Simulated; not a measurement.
**AlBCl (doublet): PBE, BLYP, r2SCAN, B97M-V, PBE0, B3LYP, wB97M-V over vertical spin and charge gaps, def2-QZVPP**

Aim: run AlBCl (doublet) with these functionals over vertical spin and charge gaps, and hold them against the top wave-function level at the same points.

Program: an electronic-structure code, Gaussian basis. Level of theory: def2-QZVPP, all electrons in the functionals. These are calculated values, not measurements.

The runs, in order: PBE, BLYP, r2SCAN, B97M-V, PBE0, B3LYP, wB97M-V, at charge 0, doublet; charge 0, quartet; charge 1, singlet; charge 1, triplet.

2 further runs of the same task are left out: 2 set aside as unsound or not needed. Runs told in other sessions of the task aren't counted.

**1. The geometry**

The geometry is a PBE0/def2-TZVP stationary point (not a proven minimum).

3 atoms, charge 0, spin multiplicity 2.

Atoms are counted from 1 here; the program's logs count them from 0.

Bond lengths: B1–Al2 2.149 Å, Al2–Cl3 2.113 Å. Angles: B1–Al2–Cl3 121.7°.

No dispersion term is added; B97M-V, wB97M-V hold VV10 nonlocal correlation. B3LYP takes the VWN-RPA correlation.

The geometry shown and the zero of energy belong to the point charge 0, doublet. The yardstick, UCCSD(T), and other wave-function levels (R restricted, U unrestricted, valence and pair active spaces) come from earlier runs.

**2. PBE, charge 0, doublet**

Contents of in.yaml:

```yaml
crystal:
  periodic: [false, false, false]
  atoms:
    - {symbol: B, position_ang: [0.000000, 0.761887, -2.406751]}
    - {symbol: Al, position_ang: [0.000000, -0.553323, -0.706867]}
    - {symbol: Cl, position_ang: [0.000000, 0.188778, 1.271874]}
basis:
  gaussian: {orbitals: "def2-QZVPP.json"}
magnetization: {spin_polarized: true, initial_magnetization: 1}
hamiltonian: {xc: {name: PBE}}
output: {orbitals: {seedname: orbitals}}
```

Started as:

```sh
> dft run in.yaml --threads 1 --pin off --events-out ev --progress --plain --max-ram 2393MiB
```

The log of the run, cut to the lines that bear on the results:

```text
Functional definition: PBE
  name "PBE"
  cite "Perdew, Burke & Ernzerhof, Phys. Rev. Lett. 77, 3865 (1996) doi:10.1103/PhysRevLett.77.3865"
  parent pbe
[...]
869 factors; their error is unknown
[...]
mean field -19784.14507008 eV, -727.0539211503 hartree, gradient 4.9e-6 eV, S^2 0.921794; 11 other end points of the search recorded, 0 dependent functions left out
reference -19784.14511161 eV, -727.0539226764 hartree; 18, 17 occupied and 179, 180 virtual orbitals, 869 factors
Total energy: -19784.14511161 eV, -727.0539226764 hartree
```

Run time: 41 s. Hardware: 1 thread of Arm Neoverse V2, shared host; peak memory 0.5 GiB.

From the report: ⟨S²⟩ of the determinant 0.922 (pure doublet: 0.75).

**3. PBE, charge 0, quartet**

in.yaml, as its differences from that of step 2:

```diff
@@ -8,3 +8,3 @@
   gaussian: {orbitals: "def2-QZVPP.json"}
-magnetization: {spin_polarized: true, initial_magnetization: 1}
+magnetization: {spin_polarized: true, initial_magnetization: 3}
 hamiltonian: {xc: {name: PBE}}
```

The command is unchanged.

The log of the run, cut to the lines that bear on the results:

```text
Functional definition: PBE
  name "PBE"
  cite "Perdew, Burke & Ernzerhof, Phys. Rev. Lett. 77, 3865 (1996) doi:10.1103/PhysRevLett.77.3865"
  parent pbe
[...]
869 factors; their error is unknown
[...]
mean field -19783.53190951 eV, -727.0313879149 hartree, gradient 4.7e-5 eV, S^2 3.758887; 6 other end points of the search recorded, 0 dependent functions left out
reference -19783.53195491 eV, -727.0313895832 hartree; 19, 16 occupied and 178, 181 virtual orbitals, 869 factors
Total energy: -19783.53195491 eV, -727.0313895832 hartree
```

Run time: 19 s. Hardware: 1 thread of Arm Neoverse V2, shared host; peak memory 0.44 GiB.

From the report: ⟨S²⟩ of the determinant 3.759 (pure quartet: 3.75).

From charge 0, doublet: +14.1 kcal/mol.

**4. PBE, charge 1, singlet**

in.yaml, as its differences from that of step 3:

```diff
@@ -8,3 +8,4 @@
   gaussian: {orbitals: "def2-QZVPP.json"}
-magnetization: {spin_polarized: true, initial_magnetization: 3}
+total_charge: 1
+magnetization: {spin_polarized: true, initial_magnetization: 0}
 hamiltonian: {xc: {name: PBE}}
```

Launched as before.

The log of the run, cut to the lines that bear on the results:

```text
Functional definition: PBE
  name "PBE"
  cite "Perdew, Burke & Ernzerhof, Phys. Rev. Lett. 77, 3865 (1996) doi:10.1103/PhysRevLett.77.3865"
  parent pbe
[...]
869 factors; their error is unknown
[...]
mean field -19776.27401873 eV, -726.7646653483 hartree, gradient 5.7e-6 eV, S^2 0.319556; 18 other end points of the search recorded, 0 dependent functions left out
reference -19776.27406058 eV, -726.7646668862 hartree; 17, 17 occupied and 180, 180 virtual orbitals, 869 factors
Total energy: -19776.27406058 eV, -726.7646668862 hartree
```

Run time: 64 s. Hardware: 1 thread of Arm Neoverse V2, shared host; peak memory 0.51 GiB.

From the report: ⟨S²⟩ of the determinant 0.320 (pure singlet: 0.00).

From charge 0, doublet: +181.5 kcal/mol.

**5. PBE, charge 1, triplet**

in.yaml, as its differences from that of step 4:

```diff
@@ -9,3 +9,3 @@
 total_charge: 1
-magnetization: {spin_polarized: true, initial_magnetization: 0}
+magnetization: {spin_polarized: true, initial_magnetization: 2}
 hamiltonian: {xc: {name: PBE}}
```

Same command.

The log of the run, cut to the lines that bear on the results:

```text
Functional definition: PBE
  name "PBE"
  cite "Perdew, Burke & Ernzerhof, Phys. Rev. Lett. 77, 3865 (1996) doi:10.1103/PhysRevLett.77.3865"
  parent pbe
[...]
869 factors; their error is unknown
[...]
mean field -19775.69883456 eV, -726.7435277200 hartree, gradient 7.5e-6 eV, S^2 2.012306; 10 other end points of the search recorded, 0 dependent functions left out
reference -19775.69888116 eV, -726.7435294324 hartree; 18, 16 occupied and 179, 181 virtual orbitals, 869 factors
Total energy: -19775.69888116 eV, -726.7435294324 hartree
```

Run time: 29 s. Hardware: 1 thread of Arm Neoverse V2, shared host; peak memory 0.47 GiB.

From the report: ⟨S²⟩ of the determinant 2.012 (pure triplet: 2.00).

From charge 0, doublet: +194.8 kcal/mol.

**6. BLYP, charge 0, doublet**

in.yaml, as its differences from that of step 5:

```diff
@@ -8,5 +8,3 @@
   gaussian: {orbitals: "def2-QZVPP.json"}
-total_charge: 1
-magnetization: {spin_polarized: true, initial_magnetization: 2}
-hamiltonian: {xc: {name: PBE}}
-output: {orbitals: {seedname: orbitals}}
+magnetization: {spin_polarized: true, initial_magnetization: 1}
+hamiltonian: {xc: {name: BLYP}}
```

Launched as before.

The log of the run, cut to the lines that bear on the results:

```text
Functional definition: BLYP
  name "BLYP"
  cite "Becke, Phys. Rev. A 38, 3098 (1988) doi:10.1103/PhysRevA.38.3098"
  cite "Lee, Yang & Parr, Phys. Rev. B 37, 785 (1988) doi:10.1103/PhysRevB.37.785"
[...]
869 factors; their error is unknown
[...]
mean field -19794.05295115 eV, -727.4180290639 hartree, gradient 5.5e-6 eV, S^2 0.801867; 10 other end points of the search recorded, 0 dependent functions left out
reference -19794.05323603 eV, -727.4180395329 hartree; 18, 17 occupied and 179, 180 virtual orbitals, 869 factors
Total energy: -19794.05323603 eV, -727.4180395329 hartree
```

Run time: 34 s. Hardware: 1 thread of Arm Neoverse V2, shared host; peak memory 0.49 GiB.

From the report: ⟨S²⟩ of the determinant 0.802 (pure doublet: 0.75).

**7. BLYP, charge 0, quartet**

in.yaml, as its differences from that of step 6:

```diff
@@ -8,3 +8,3 @@
   gaussian: {orbitals: "def2-QZVPP.json"}
-magnetization: {spin_polarized: true, initial_magnetization: 1}
+magnetization: {spin_polarized: true, initial_magnetization: 3}
 hamiltonian: {xc: {name: BLYP}}
```

Launched as before.

The log of the run, cut to the lines that bear on the results:

```text
Functional definition: BLYP
  name "BLYP"
  cite "Becke, Phys. Rev. A 38, 3098 (1988) doi:10.1103/PhysRevA.38.3098"
  cite "Lee, Yang & Parr, Phys. Rev. B 37, 785 (1988) doi:10.1103/PhysRevB.37.785"
[...]
869 factors; their error is unknown
[...]
mean field -19793.23466469 eV, -727.3879575911 hartree, gradient 5.7e-5 eV, S^2 3.755994; 8 other end points of the search recorded, 0 dependent functions left out
reference -19793.23495358 eV, -727.3879682076 hartree; 19, 16 occupied and 178, 181 virtual orbitals, 869 factors
Total energy: -19793.23495358 eV, -727.3879682076 hartree
```

Run time: 21 s. Hardware: 1 thread of Arm Neoverse V2, shared host; peak memory 0.43 GiB.

From the report: ⟨S²⟩ of the determinant 3.756 (pure quartet: 3.75).

From charge 0, doublet: +18.9 kcal/mol.

**8. BLYP, charge 1, singlet**

in.yaml, as its differences from that of step 7:

```diff
@@ -8,3 +8,4 @@
   gaussian: {orbitals: "def2-QZVPP.json"}
-magnetization: {spin_polarized: true, initial_magnetization: 3}
+total_charge: 1
+magnetization: {spin_polarized: true, initial_magnetization: 0}
 hamiltonian: {xc: {name: BLYP}}
```

Launched as before.

The log of the run, cut to the lines that bear on the results:

```text
Functional definition: BLYP
  name "BLYP"
  cite "Becke, Phys. Rev. A 38, 3098 (1988) doi:10.1103/PhysRevA.38.3098"
  cite "Lee, Yang & Parr, Phys. Rev. B 37, 785 (1988) doi:10.1103/PhysRevB.37.785"
[...]
869 factors; their error is unknown
[...]
mean field -19786.37146517 eV, -727.1357396608 hartree, gradient 6.2e-6 eV, S^2 0.205279; 17 other end points of the search recorded, 0 dependent functions left out
reference -19786.37177358 eV, -727.1357509946 hartree; 17, 17 occupied and 180, 180 virtual orbitals, 869 factors
Total energy: -19786.37177358 eV, -727.1357509946 hartree
```

Run time: 67 s. Hardware: 1 thread of Arm Neoverse V2, shared host; peak memory 0.51 GiB.

From the report: ⟨S²⟩ of the determinant 0.205 (pure singlet: 0.00).

From charge 0, doublet: +177.1 kcal/mol.

**9. BLYP, charge 1, triplet**

in.yaml, as its differences from that of step 8:

```diff
@@ -9,3 +9,3 @@
 total_charge: 1
-magnetization: {spin_polarized: true, initial_magnetization: 0}
+magnetization: {spin_polarized: true, initial_magnetization: 2}
 hamiltonian: {xc: {name: BLYP}}
```

Same command.

The log of the run, cut to the lines that bear on the results:

```text
Functional definition: BLYP
  name "BLYP"
  cite "Becke, Phys. Rev. A 38, 3098 (1988) doi:10.1103/PhysRevA.38.3098"
  cite "Lee, Yang & Parr, Phys. Rev. B 37, 785 (1988) doi:10.1103/PhysRevB.37.785"
[...]
869 factors; their error is unknown
[...]
mean field -19785.65846188 eV, -727.1095372731 hartree, gradient 2.6e-6 eV, S^2 2.008516; 11 other end points of the search recorded, 0 dependent functions left out
reference -19785.65877242 eV, -727.1095486852 hartree; 18, 16 occupied and 179, 181 virtual orbitals, 869 factors
Total energy: -19785.65877242 eV, -727.1095486852 hartree
```

Wall time 40 s (1 thread of Arm Neoverse V2, shared host); peak memory 0.5 GiB.

From the report: ⟨S²⟩ of the determinant 2.009 (pure triplet: 2.00).

From charge 0, doublet: +193.6 kcal/mol.

**10. r2SCAN, charge 0, doublet**

in.yaml, as its differences from that of step 9:

```diff
@@ -8,4 +8,3 @@
   gaussian: {orbitals: "def2-QZVPP.json"}
-total_charge: 1
-magnetization: {spin_polarized: true, initial_magnetization: 2}
-hamiltonian: {xc: {name: BLYP}}
+magnetization: {spin_polarized: true, initial_magnetization: 1}
+hamiltonian: {xc: {name: r2SCAN}}
```

The command is unchanged.

The log of the run, cut to the lines that bear on the results:

```text
Functional definition: r2SCAN
  name "r2SCAN"
  cite "Furness, Kaplan, Ning, Perdew & Sun, J. Phys. Chem. Lett. 11, 8208 (2020) doi:10.1021/acs.jpclett.0c02405"
  cite "Furness, Kaplan, Ning, Perdew & Sun, J. Phys. Chem. Lett. 11, 9248 (2020) doi:10.1021/acs.jpclett.0c03077"
  parent r2scan
[...]
869 factors; their error is unknown
[...]
mean field -19792.02088317 eV, -727.3433519429 hartree, gradient 2.6e-6 eV, S^2 1.303462; 9 other end points of the search recorded, 0 dependent functions left out
reference -19792.02090297 eV, -727.3433526706 hartree; 18, 17 occupied and 179, 180 virtual orbitals, 869 factors
Total energy: -19792.02090297 eV, -727.3433526706 hartree
```

Wall time 86 s (1 thread of Arm Neoverse V2, shared host); peak memory 0.49 GiB.

From the report: ⟨S²⟩ of the determinant 1.303 (pure doublet: 0.75). The determinant of r2SCAN (⟨S²⟩ 1.30) is far from a pure spin state, so its energy mixes those of several spin states; that is harmless only where they are near-degenerate.

**11. r2SCAN, charge 0, quartet**

in.yaml, as its differences from that of step 10:

```diff
@@ -8,3 +8,3 @@
   gaussian: {orbitals: "def2-QZVPP.json"}
-magnetization: {spin_polarized: true, initial_magnetization: 1}
+magnetization: {spin_polarized: true, initial_magnetization: 3}
 hamiltonian: {xc: {name: r2SCAN}}
```

The command is unchanged.

The log of the run, cut to the lines that bear on the results:

```text
Functional definition: r2SCAN
  name "r2SCAN"
  cite "Furness, Kaplan, Ning, Perdew & Sun, J. Phys. Chem. Lett. 11, 8208 (2020) doi:10.1021/acs.jpclett.0c02405"
  cite "Furness, Kaplan, Ning, Perdew & Sun, J. Phys. Chem. Lett. 11, 9248 (2020) doi:10.1021/acs.jpclett.0c03077"
  parent r2scan
[...]
869 factors; their error is unknown
[...]
mean field -19791.60873861 eV, -727.3282059098 hartree, gradient 1.7e-5 eV, S^2 3.774007; 5 other end points of the search recorded, 0 dependent functions left out
reference -19791.60875878 eV, -727.3282066511 hartree; 19, 16 occupied and 178, 181 virtual orbitals, 869 factors
Total energy: -19791.60875878 eV, -727.3282066511 hartree
```

Run time: 43 s. Hardware: 1 thread of Arm Neoverse V2, shared host; peak memory 0.49 GiB.

From the report: ⟨S²⟩ of the determinant 3.774 (pure quartet: 3.75).

From charge 0, doublet: +9.5 kcal/mol.

**12. r2SCAN, charge 1, singlet**

in.yaml, as its differences from that of step 11:

```diff
@@ -8,3 +8,4 @@
   gaussian: {orbitals: "def2-QZVPP.json"}
-magnetization: {spin_polarized: true, initial_magnetization: 3}
+total_charge: 1
+magnetization: {spin_polarized: true, initial_magnetization: 0}
 hamiltonian: {xc: {name: r2SCAN}}
```

Launched as before.

The log of the run, cut to the lines that bear on the results:

```text
Functional definition: r2SCAN
  name "r2SCAN"
  cite "Furness, Kaplan, Ning, Perdew & Sun, J. Phys. Chem. Lett. 11, 8208 (2020) doi:10.1021/acs.jpclett.0c02405"
  cite "Furness, Kaplan, Ning, Perdew & Sun, J. Phys. Chem. Lett. 11, 9248 (2020) doi:10.1021/acs.jpclett.0c03077"
  parent r2scan
[...]
869 factors; their error is unknown
[...]
mean field -19784.01395057 eV, -727.0491025973 hartree, gradient 9.5e-6 eV, S^2 0.605304; 13 other end points of the search recorded, 0 dependent functions left out
reference -19784.01396623 eV, -727.0491031728 hartree; 17, 17 occupied and 180, 180 virtual orbitals, 869 factors
Total energy: -19784.01396623 eV, -727.0491031728 hartree
```

Run time: 2.6 min. Hardware: 1 thread of Arm Neoverse V2, shared host; peak memory 0.5 GiB.

From the report: ⟨S²⟩ of the determinant 0.605 (pure singlet: 0.00). The determinant of r2SCAN (⟨S²⟩ 0.61) is far from a pure spin state, so its energy mixes those of several spin states; that is harmless only where they are near-degenerate.

From charge 0, doublet: +184.6 kcal/mol.

**13. r2SCAN, charge 1, triplet**

in.yaml, as its differences from that of step 12:

```diff
@@ -9,3 +9,3 @@
 total_charge: 1
-magnetization: {spin_polarized: true, initial_magnetization: 0}
+magnetization: {spin_polarized: true, initial_magnetization: 2}
 hamiltonian: {xc: {name: r2SCAN}}
```

The command is unchanged.

The log of the run, cut to the lines that bear on the results:

```text
Functional definition: r2SCAN
  name "r2SCAN"
  cite "Furness, Kaplan, Ning, Perdew & Sun, J. Phys. Chem. Lett. 11, 8208 (2020) doi:10.1021/acs.jpclett.0c02405"
  cite "Furness, Kaplan, Ning, Perdew & Sun, J. Phys. Chem. Lett. 11, 9248 (2020) doi:10.1021/acs.jpclett.0c03077"
  parent r2scan
[...]
869 factors; their error is unknown
[...]
mean field -19783.66067135 eV, -727.0361198252 hartree, gradient 6.7e-6 eV, S^2 2.026540; 7 other end points of the search recorded, 0 dependent functions left out
reference -19783.66068777 eV, -727.0361204287 hartree; 18, 16 occupied and 179, 181 virtual orbitals, 869 factors
Total energy: -19783.66068777 eV, -727.0361204287 hartree
```

It took 57 s on 1 thread of Arm Neoverse V2, shared host; peak memory 0.49 GiB.

From the report: ⟨S²⟩ of the determinant 2.027 (pure triplet: 2.00).

From charge 0, doublet: +192.8 kcal/mol.

**14. B97M-V, charge 0, doublet**

in.yaml, as its differences from that of step 13:

```diff
@@ -8,4 +8,3 @@
   gaussian: {orbitals: "def2-QZVPP.json"}
-total_charge: 1
-magnetization: {spin_polarized: true, initial_magnetization: 2}
-hamiltonian: {xc: {name: r2SCAN}}
+magnetization: {spin_polarized: true, initial_magnetization: 1}
+hamiltonian: {xc: {name: B97M-V}}
```

Launched as before.

The log of the run, cut to the lines that bear on the results:

```text
Functional definition: B97M-V
  name "B97M-V"
  cite "Mardirossian & Head-Gordon, J. Chem. Phys. 142, 074111 (2015) doi:10.1063/1.4907719"
  cite "Becke, J. Chem. Phys. 107, 8554 (1997) doi:10.1063/1.475007"
  cite "Vydrov & Van Voorhis, J. Chem. Phys. 133, 244103 (2010) doi:10.1063/1.3521275"
  # Of w^i u^j: cxij and so on, Table III.
[...]
  gx(w, u) = cx00 + cx01*u + cx02*u^2 + (cx10 + cx11*u)*w
[...]
  gos(w, u) = cos00 + cos01*u + cos03*u^3 + cos10*w + cos32*w^3*u^2
[...]
      + integral(e_c_pw_mod_opposite_spin*gos(b97_w_opposite, b97_u_opposite)) + vv10(b, c)
869 factors; their error is unknown
[...]
mean field -19789.44837369 eV, -727.2488139634 hartree, gradient 5.8e-6 eV, S^2 0.969859; 9 other end points of the search recorded, 0 dependent functions left out
reference -19789.44843497 eV, -727.2488162152 hartree; 18, 17 occupied and 179, 180 virtual orbitals, 869 factors
Total energy: -19789.44843497 eV, -727.2488162152 hartree
```

Wall time 87 s (1 thread of Arm Neoverse V2, shared host); peak memory 0.6 GiB.

From the report: ⟨S²⟩ of the determinant 0.970 (pure doublet: 0.75).

**15. B97M-V, charge 0, quartet**

in.yaml, as its differences from that of step 14:

```diff
@@ -8,3 +8,3 @@
   gaussian: {orbitals: "def2-QZVPP.json"}
-magnetization: {spin_polarized: true, initial_magnetization: 1}
+magnetization: {spin_polarized: true, initial_magnetization: 3}
 hamiltonian: {xc: {name: B97M-V}}
```

The command is unchanged.

The log of the run, cut to the lines that bear on the results:

```text
Functional definition: B97M-V
  name "B97M-V"
  cite "Mardirossian & Head-Gordon, J. Chem. Phys. 142, 074111 (2015) doi:10.1063/1.4907719"
  cite "Becke, J. Chem. Phys. 107, 8554 (1997) doi:10.1063/1.475007"
  cite "Vydrov & Van Voorhis, J. Chem. Phys. 133, 244103 (2010) doi:10.1063/1.3521275"
  # Of w^i u^j: cxij and so on, Table III.
[...]
  gx(w, u) = cx00 + cx01*u + cx02*u^2 + (cx10 + cx11*u)*w
[...]
  gos(w, u) = cos00 + cos01*u + cos03*u^3 + cos10*w + cos32*w^3*u^2
[...]
      + integral(e_c_pw_mod_opposite_spin*gos(b97_w_opposite, b97_u_opposite)) + vv10(b, c)
869 factors; their error is unknown
[...]
mean field -19788.81294562 eV, -727.2254624124 hartree, gradient 2.4e-5 eV, S^2 3.756729; 5 other end points of the search recorded, 0 dependent functions left out
reference -19788.81301060 eV, -727.2254648003 hartree; 19, 16 occupied and 178, 181 virtual orbitals, 869 factors
Total energy: -19788.81301060 eV, -727.2254648003 hartree
```

Run time: 70 s. Hardware: 1 thread of Arm Neoverse V2, shared host; peak memory 0.55 GiB.

From the report: ⟨S²⟩ of the determinant 3.757 (pure quartet: 3.75).

From charge 0, doublet: +14.7 kcal/mol.

**16. B97M-V, charge 1, singlet**

in.yaml, as its differences from that of step 15:

```diff
@@ -8,3 +8,4 @@
   gaussian: {orbitals: "def2-QZVPP.json"}
-magnetization: {spin_polarized: true, initial_magnetization: 3}
+total_charge: 1
+magnetization: {spin_polarized: true, initial_magnetization: 0}
 hamiltonian: {xc: {name: B97M-V}}
```

Same command.

The log of the run, cut to the lines that bear on the results:

```text
Functional definition: B97M-V
  name "B97M-V"
  cite "Mardirossian & Head-Gordon, J. Chem. Phys. 142, 074111 (2015) doi:10.1063/1.4907719"
  cite "Becke, J. Chem. Phys. 107, 8554 (1997) doi:10.1063/1.475007"
  cite "Vydrov & Van Voorhis, J. Chem. Phys. 133, 244103 (2010) doi:10.1063/1.3521275"
  # Of w^i u^j: cxij and so on, Table III.
[...]
  gx(w, u) = cx00 + cx01*u + cx02*u^2 + (cx10 + cx11*u)*w
[...]
  gos(w, u) = cos00 + cos01*u + cos03*u^3 + cos10*w + cos32*w^3*u^2
[...]
      + integral(e_c_pw_mod_opposite_spin*gos(b97_w_opposite, b97_u_opposite)) + vv10(b, c)
869 factors; their error is unknown
[...]
mean field -19781.56346153 eV, -726.9590487861 hartree, gradient 6.9e-6 eV, S^2 0.234889; 14 other end points of the search recorded, 0 dependent functions left out
reference -19781.56352193 eV, -726.9590510055 hartree; 17, 17 occupied and 180, 180 virtual orbitals, 869 factors
Total energy: -19781.56352193 eV, -726.9590510055 hartree
```

Wall time 3.6 min (1 thread of Arm Neoverse V2, shared host); peak memory 0.63 GiB.

From the report: ⟨S²⟩ of the determinant 0.235 (pure singlet: 0.00).

From charge 0, doublet: +181.8 kcal/mol.

**17. B97M-V, charge 1, triplet**

in.yaml, as its differences from that of step 16:

```diff
@@ -9,3 +9,3 @@
 total_charge: 1
-magnetization: {spin_polarized: true, initial_magnetization: 0}
+magnetization: {spin_polarized: true, initial_magnetization: 2}
 hamiltonian: {xc: {name: B97M-V}}
```

The command is unchanged.

The log of the run, cut to the lines that bear on the results:

```text
Functional definition: B97M-V
  name "B97M-V"
  cite "Mardirossian & Head-Gordon, J. Chem. Phys. 142, 074111 (2015) doi:10.1063/1.4907719"
  cite "Becke, J. Chem. Phys. 107, 8554 (1997) doi:10.1063/1.475007"
  cite "Vydrov & Van Voorhis, J. Chem. Phys. 133, 244103 (2010) doi:10.1063/1.3521275"
  # Of w^i u^j: cxij and so on, Table III.
[...]
  gx(w, u) = cx00 + cx01*u + cx02*u^2 + (cx10 + cx11*u)*w
[...]
  gos(w, u) = cos00 + cos01*u + cos03*u^3 + cos10*w + cos32*w^3*u^2
[...]
      + integral(e_c_pw_mod_opposite_spin*gos(b97_w_opposite, b97_u_opposite)) + vv10(b, c)
869 factors; their error is unknown
[...]
mean field -19781.00497162 eV, -726.9385246604 hartree, gradient 6.3e-6 eV, S^2 2.008368; 5 other end points of the search recorded, 0 dependent functions left out
reference -19781.00503861 eV, -726.9385271220 hartree; 18, 16 occupied and 179, 181 virtual orbitals, 869 factors
Total energy: -19781.00503861 eV, -726.9385271220 hartree
```

It took 92 s on 1 thread of Arm Neoverse V2, shared host; peak memory 0.57 GiB.

From the report: ⟨S²⟩ of the determinant 2.008 (pure triplet: 2.00).

From charge 0, doublet: +194.7 kcal/mol.

(Part 1 of 2 ends here.)
